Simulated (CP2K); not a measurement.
# C2H5N (N-methylmethanimine) at r2SCAN/aug-cc-pVDZ

What is the energy change on altering one bond length of C2H5N (N-methylmethanimine) at r2SCAN/aug-cc-pVDZ? 

Program for the calculation: CP2K 2026.2.

1 further run of the same task is left out (set aside as unsound or not needed).

**What was measured.**

From NIST CCCBDB, for the gas: dipole moment 1.53 D.

The runs below are set against these values where they give the same quantity.

### Step 1. Starting point

C2H5N has 8 atoms, charge 0, and is taken as a singlet. SMILES: `C=NC`. The coordinates come from a PBE0-D4/def2-TZVP relaxation.

Bond lengths: C1–N2 1.257 Å, N2–C3 1.439 Å, C1–H4 1.100 Å, C1–H5 1.090 Å, C3–H6 1.100 Å, C3–H7 1.093 Å, C3–H8 1.093 Å. Angles: C1–N2–C3 117.9°, N2–C1–H4 123.2°, N2–C1–H5 119.4°, N2–C3–H6 113.7°, N2–C3–H7 109.0°, N2–C3–H8 109.1°, H4–C1–H5 117.3°, H6–C3–H7 109.1°, H6–C3–H8 109.1°, H7–C3–H8 106.7°.

### Step 2. A single-point energy at r2SCAN/aug-cc-pVDZ

Input file mol.inp:

```
&FORCE_EVAL
   METHOD QUICKSTEP
   &DFT
      BASIS_SET_FILE_NAME ./aug_cc_pvdz.basis
      POTENTIAL_FILE_NAME POTENTIAL
      &QS
         METHOD GAPW
         EPS_DEFAULT 1.0E-10
      &END QS
      &MGRID
         CUTOFF 280
         REL_CUTOFF 50
         NGRIDS 4
      &END MGRID
      &POISSON
         PERIODIC NONE
         POISSON_SOLVER WAVELET
      &END POISSON
      &SCF
         SCF_GUESS ATOMIC
         EPS_SCF 1.0E-07
         MAX_SCF 80
         ADDED_MOS 3
         &DIAGONALIZATION
            ALGORITHM STANDARD
         &END DIAGONALIZATION
         &MIXING
            METHOD PULAY_MIXING
            ALPHA 0.2
            NBUFFER 8
         &END MIXING
      &END SCF
      &XC
         &XC_FUNCTIONAL
            &MGGA_X_R2SCAN
            &END MGGA_X_R2SCAN
            &MGGA_C_R2SCAN
            &END MGGA_C_R2SCAN
         &END XC_FUNCTIONAL
      &END XC
      &PRINT
         &MOMENTS
            PERIODIC F
            REFERENCE COM
            MAX_MOMENT 1
         &END MOMENTS
         &MO ON
            ENERGIES T
            OCCUPATION_NUMBERS T
            NDIGITS 6
            &EACH
               QS_SCF 0
            &END EACH
            ADD_LAST NUMERIC
         &END MO
         &LOWDIN ON
         &END LOWDIN
         &HIRSHFELD OFF
         &END HIRSHFELD
      &END PRINT
   &END DFT
   &SUBSYS
      &CELL
         ABC 14.6 14.6 14.6
         PERIODIC NONE
      &END CELL
      &COORD
         C     -0.710300     0.748600    -0.789300
         N      0.446000     0.313400    -0.558400
         C      0.623700    -0.564000     0.568100
         H     -1.585200     0.492200    -0.173900
         H     -0.872600     1.413800    -1.636900
         H     -0.302900    -0.759200     1.127700
         H      1.036200    -1.514100     0.218000
         H      1.365100    -0.130600     1.244700
      &END COORD
      &TOPOLOGY
         &CENTER_COORDINATES
         &END CENTER_COORDINATES
      &END TOPOLOGY
      &KIND C
         BASIS_SET aug-cc-pVDZ
         POTENTIAL ALL
         LEBEDEV_GRID 194
         RADIAL_GRID 100
      &END KIND
      &KIND N
         BASIS_SET aug-cc-pVDZ
         POTENTIAL ALL
         LEBEDEV_GRID 194
         RADIAL_GRID 100
      &END KIND
      &KIND H
         BASIS_SET aug-cc-pVDZ
         POTENTIAL ALL
         LEBEDEV_GRID 194
         RADIAL_GRID 100
      &END KIND
   &END SUBSYS
&END FORCE_EVAL

&GLOBAL
   PROJECT mol
   RUN_TYPE ENERGY
   PRINT_LEVEL MEDIUM
&END GLOBAL
```

Command:

```bash
OMP_NUM_THREADS=1 cp2k.psmp mol.inp > mol.out
```

The log of the run:

```text
CP2K| version string:                                       CP2K version 2026.2
[...]
 GLOBAL| Method name                                                        CP2K
[...]
 GLOBAL| Run type                                                         ENERGY
[...]
 DFT| Spin restricted Kohn-Sham (RKS) calculation                            RKS
 DFT| Multiplicity                                                             1
[...]
 DFT| Charge                                                                   0
[...]
 FUNCTIONAL| MGGA_X_R2SCAN:
[...]
 FUNCTIONAL| MGGA_C_R2SCAN:
[...]
 QS| Method:                                                                GAPW
[...]
 QS| Density cutoff [a.u.]:                                                140.0
[...]
 QS| Relative density cutoff [a.u.]:                                        25.0
[...]
                             - Atoms:                                          8
[...]
                             - Spherical basis functions:                    114
[...]
 Number of electrons:                                                         24
[...]
     1 NoMix/Diag. 0.20E+00    5.1     0.90705055      -134.2563798198 -1.34E+02
[...]
    31 Pulay/Diag. 0.20E+00    4.9     0.00000007      -133.8698987819  5.33E-09
  *** SCF run converged in    31 steps ***
[...]
  Overlap energy of the core charge distribution:               0.00000669350073
  Self energy of the core charge distribution:               -113.07743977563398
  Core Hamiltonian energy:                                    -19.55374626510447
  Hartree energy:                                              42.98341652978315
  Exchange-correlation energy:                                 -7.98320260938415
[...]
                     Mulliken Population Analysis
 #  Atom  Element  Kind  Atomic population                           Net charge
       1     C        1          5.385780                              0.614220
       2     N        2          7.386476                             -0.386476
       3     C        1          5.226481                              0.773519
       4     H        3          1.226682                             -0.226682
       5     H        3          1.281127                             -0.281127
       6     H        3          1.175512                             -0.175512
       7     H        3          1.158335                             -0.158335
       8     H        3          1.159607                             -0.159607
 # Total charge                             24.000000                  0.000000
[...]
  Dipole moment [Debye]
    X= -0.1158967E+01 Y= -0.3458866E+00 Z=  0.8185272E+00  Total=      1.4604205
 ENERGY| Total FORCE_EVAL ( QS ) energy [hartree]           -133.869898781931568
[...]
```

Wall time 2.5 min (1 thread of Arm Neoverse V1, shared host); peak memory 2.3 GiB.

### Step 3. The distorted shape, same level

Input file qs.inp:

```
&GLOBAL
   PROJECT qs
   RUN_TYPE ENERGY
   PRINT_LEVEL MEDIUM
&END GLOBAL

&FORCE_EVAL
   METHOD QUICKSTEP
   &DFT
      BASIS_SET_FILE_NAME ./aug_cc_pvdz.basis
      POTENTIAL_FILE_NAME POTENTIAL
      ! Quickstep
      &QS
         METHOD GAPW
         EPS_DEFAULT 1.0E-10
      &END QS
      ! plane-wave cutoff in Ry
      &MGRID
         CUTOFF 280
         REL_CUTOFF 50
         NGRIDS 4
      &END MGRID
      &POISSON
         PERIODIC NONE
         POISSON_SOLVER WAVELET
      &END POISSON
      ! SCF settings
      &SCF
         SCF_GUESS ATOMIC
         EPS_SCF 1.0E-07
         MAX_SCF 80
         ADDED_MOS 10
         &DIAGONALIZATION
            ALGORITHM STANDARD
         &END DIAGONALIZATION
         &MIXING
            METHOD DIRECT_P_MIXING
            ALPHA 0.4
         &END MIXING
      &END SCF
      ! exchange and correlation
      &XC
         &XC_FUNCTIONAL
            &MGGA_X_R2SCAN
            &END MGGA_X_R2SCAN
            &MGGA_C_R2SCAN
            &END MGGA_C_R2SCAN
         &END XC_FUNCTIONAL
      &END XC
      ! extra output
      &PRINT
         &MOMENTS
            PERIODIC F
            REFERENCE COM
            MAX_MOMENT 1
         &END MOMENTS
         &MO ON
            ENERGIES T
            OCCUPATION_NUMBERS T
            NDIGITS 6
            &EACH
               QS_SCF 0
            &END EACH
            ADD_LAST NUMERIC
         &END MO
         &LOWDIN ON
         &END LOWDIN
         &HIRSHFELD OFF
         &END HIRSHFELD
      &END PRINT
   &END DFT
   ! atoms, cell and kinds
   &SUBSYS
      ! box in angstrom
      &CELL
         ABC 14.7 14.7 14.7
         PERIODIC NONE
      &END CELL
      &COORD
         C     -0.579027     0.787071    -0.881637
         N      0.577273     0.351871    -0.650737
         C      0.754973    -0.525529     0.475763
         H     -1.585200     0.492200    -0.173900
         H     -0.741327     1.452271    -1.729237
         H     -0.171627    -0.720729     1.035363
         H      1.167473    -1.475629     0.125663
         H      1.496373    -0.092129     1.152363
      &END COORD
      &TOPOLOGY
         &CENTER_COORDINATES
         &END CENTER_COORDINATES
      &END TOPOLOGY
      &KIND C
         BASIS_SET aug-cc-pVDZ
         POTENTIAL ALL
         LEBEDEV_GRID 194
         RADIAL_GRID 100
      &END KIND
      &KIND N
         BASIS_SET aug-cc-pVDZ
         POTENTIAL ALL
         LEBEDEV_GRID 194
         RADIAL_GRID 100
      &END KIND
      &KIND H
         BASIS_SET aug-cc-pVDZ
         POTENTIAL ALL
         LEBEDEV_GRID 194
         RADIAL_GRID 100
      &END KIND
   &END SUBSYS
&END FORCE_EVAL
```

Command:

```bash
OMP_NUM_THREADS=1 cp2k.psmp qs.inp > qs.out
```

The log of the run:

```text
CP2K| version string:                                       CP2K version 2026.2
[...]
 GLOBAL| Method name                                                        CP2K
[...]
 GLOBAL| Run type                                                         ENERGY
[...]
 DFT| Spin restricted Kohn-Sham (RKS) calculation                            RKS
 DFT| Multiplicity                                                             1
[...]
 DFT| Charge                                                                   0
[...]
 FUNCTIONAL| MGGA_X_R2SCAN:
[...]
 FUNCTIONAL| MGGA_C_R2SCAN:
[...]
 QS| Method:                                                                GAPW
[...]
 QS| Density cutoff [a.u.]:                                                140.0
[...]
 QS| Relative density cutoff [a.u.]:                                        25.0
[...]
                             - Atoms:                                          8
[...]
                             - Spherical basis functions:                    114
[...]
 Number of electrons:                                                         24
[...]
     1 P_Mix/Diag. 0.40E+00    5.2     0.90743751      -134.2084513890 -1.34E+02
[...]
    16 DIIS/Diag.  0.18E-07    4.6     0.00000004      -133.8600240208 -1.99E-13
  *** SCF run converged in    16 steps ***
[...]
  Overlap energy of the core charge distribution:               0.00000602268094
  Self energy of the core charge distribution:               -113.07743977563398
  Core Hamiltonian energy:                                    -19.69625160256833
  Hartree energy:                                              43.09675011826921
  Exchange-correlation energy:                                 -7.93275158032050
[...]
                     Mulliken Population Analysis
 #  Atom  Element  Kind  Atomic population                           Net charge
       1     C        1          5.736929                              0.263071
       2     N        2          7.335897                             -0.335897
       3     C        1          5.200777                              0.799223
       4     H        3          0.950758                              0.049242
       5     H        3          1.288551                             -0.288551
       6     H        3          1.174489                             -0.174489
       7     H        3          1.155624                             -0.155624
       8     H        3          1.156975                             -0.156975
 # Total charge                             24.000000                 -0.000000
[...]
  Dipole moment [Debye]
    X= -0.9300057E+00 Y= -0.3310407E+00 Z=  0.7279136E+00  Total=      1.2265222
 ENERGY| Total FORCE_EVAL ( QS ) energy [hartree]           -133.860024020765110
[...]
```

Run time: 79 s. Hardware: 1 thread of Arm Neoverse V1, shared host; peak memory 1.4 GiB.

### Step 4. Outcome

At r2SCAN/aug-cc-pVDZ:

| quantity | value |
| --- | --- |
| first shape: total energy | -133.86990 Eh |
| first shape: dipole moment | 1.46 D |
| first shape: HOMO energy | -6.18 eV |
| first shape: LUMO energy | -1.24 eV |
| first shape: HOMO–LUMO gap | 4.95 eV |
| distorted shape: total energy | -133.86002 Eh |
| distorted shape: dipole moment | 1.23 D |
| distorted shape: HOMO energy | -6.30 eV |
| distorted shape: LUMO energy | -1.26 eV |
| distorted shape: HOMO–LUMO gap | 5.04 eV |
| energy change with the C1–H4 bond stretched from 1.100 to 1.265 Å | 0.269 eV |

**Reading.** With the C1–H4 bond stretched from 1.100 to 1.265 Å the energy rises by 0.27 eV (25.9 kJ/mol). The first shape isn't relaxed at this level, so the change isn't measured from a minimum. Experiment gives 1.53 D for the dipole moment (NIST CCCBDB), so the computed value is 0.07 D (5 %) too low.
